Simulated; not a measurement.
# BH3Cl (doublet): trial inputs and their diagnosis at distance B1–H4 along a hydrogen transfer = 1.282 Å

2 inputs are run for BH3Cl (doublet) as typed; the log has to tell whether the result can be used and what must change.

Program: an electronic-structure code, Gaussian basis. Level of theory: the settings change from run to run. These are calculated values, not measurements.

**1. The geometry**

The geometry derives from fragments relaxed apart (PBE0/def2-TZVP) and kept rigid, so it is no stationary point. A hydrogen atom is moved between rigid fragments.

5 atoms, charge 0, spin multiplicity 2.

Atoms are counted from 1 here; the program's logs count them from 0.

Bond lengths: B1–H2 1.193 Å, B1–H3 1.193 Å, B1–H4 1.282 Å, H4–Cl5 1.572 Å. Angles: H2–B1–H3 120.0°, H2–B1–H4 120.0°, H3–B1–H4 120.0°, B1–H4–Cl5 180.0°.

**2. Input 1**

in.yaml reads:

```yaml
crystal:
  periodic: [false, false, false]
  atoms:
    - {symbol: B, position_ang: [-2.054708, 0.000000, 0.000000]}
    - {symbol: H, position_ang: [-2.651442, 1.033571, 0.000000]}
    - {symbol: H, position_ang: [-2.651442, -1.033571, 0.000000]}
    - {symbol: H, position_ang: [-0.772708, 0.000000, 0.000000]}
    - {symbol: Cl, position_ang: [0.799292, 0.000000, 0.000000]}
basis:
  gaussian: {orbitals: cc-pVDZ}
magnetization: {spin_polarized: false, initial_magnetization: 1}
correlation: {method: fic_mrcisd_q, electrons: outside_noble_gas, active_space: {window: {electrons: 3, orbitals: 3}, states: [{multiplicity: 2, weights: [1, 1]}], root: 5}}
```

Command:

```sh
> dft run in.yaml --threads 1 --pin off --events-out ev --progress --plain --max-ram 2393MiB
```

The program printed:

```text
Error: the active space averages no state 5, counted from zero
```

It took 0.03 s on 1 thread of Arm Neoverse V1, shared host.

Diagnosis: The run was refused. The root asked for lies beyond the states averaged. To mend it, average more states or name a lower root.

**3. Input 2**

in.yaml reads:

```yaml
crystal:
  periodic: [false, false, false]
  atoms:
    - {symbol: B, position_ang: [-2.054708, 0.000000, 0.000000]}
    - {symbol: H, position_ang: [-2.651442, 1.033571, 0.000000]}
    - {symbol: H, position_ang: [-2.651442, -1.033571, 0.000000]}
    - {symbol: H, position_ang: [-0.772708, 0.000000, 0.000000]}
    - {symbol: Cl, position_ang: [0.799292, 0.000000, 0.000000]}
basis:
  gaussian: {orbitals: cc-pVDZ, point_charges: [{charge: 0.50, position_ang: [5.025, -0.620, 0.919]}]}
magnetization: {spin_polarized: false, initial_magnetization: 1}
correlation: {method: sc_nevpt2, electrons: outside_noble_gas, active_space: {window: {electrons: 3, orbitals: 2}}}
accuracy: high
output: {forces: true}
```

The command is unchanged.

The program printed:

```text
Functional definition: HF
  name "HF"
  cite "Fock, Z. Phys. 61, 126 (1930) doi:10.1007/BF01340294"
  parent pbe
  exchange = exact_x
  correlation = 0
997 factors; integrals over basis functions are off by at most 3.8e-9 eV
mean field evaluation 1: about -13218.7713 eV, gradient 1.4e1 eV
mean field evaluation 2: about -13218.7902 eV, gradient 1.4e1 eV
mean field evaluation 4: about -13220.0764 eV, gradient 1.6e0 eV
mean field evaluation 8: about -13220.1207 eV, gradient 4.2e-1 eV
mean field evaluation 16: about -13220.1263 eV, gradient 4.0e-7 eV
mean field evaluation 32: about -13218.4942 eV, gradient 1.8e0 eV
mean field -13220.12632090 eV, -485.8306813697 hartree, gradient 2.7e-8 eV, S^2 0.750000; 2 other end points of the search recorded, 0 dependent functions left out
reference -13220.12632090 eV, -485.8306813697 hartree; 13, 12 occupied and 34, 35 virtual orbitals, 997 factors
state -13220.12632090 eV, -485.8306813697 hartree
state -13220.12632090 eV, -485.8306813697 hartree; corrected -13226.37418370 eV, -486.0602860924 hartree
WARN: 1 active orbitals are nearly empty or full. The corrections depend on them more than the energy does, and are more stable in an active space without them
the calculation of the forces begins
Error: an active orbital is full or empty, and SC-NEVPT2 has no forces then: leave it out of the active space
```

Run time: 1.4 s. Hardware: 1 thread of Arm Neoverse V1, shared host.

**Diagnosis.** The run stopped with an error. It says: «an active orbital is full or empty, and SC-NEVPT2 has no forces then: leave it out of the active space». Cure: drop the forces, or choose an active space whose orbitals are all partly filled.

**4. How the runs ended**

```tsv
input	level	ended	cause	time
1	MRCISD+Q(3,3)/cc-pVDZ	refused	the root asked for lies beyond the states averaged	0.03 s
2	NEVPT2(3,2)/cc-pVDZ	stopped by an error	an active orbital is full or empty, and SC-NEVPT2 has no forces then: leave it out of the active space	1.4 s
```

1 refused, 1 stopped by an error.
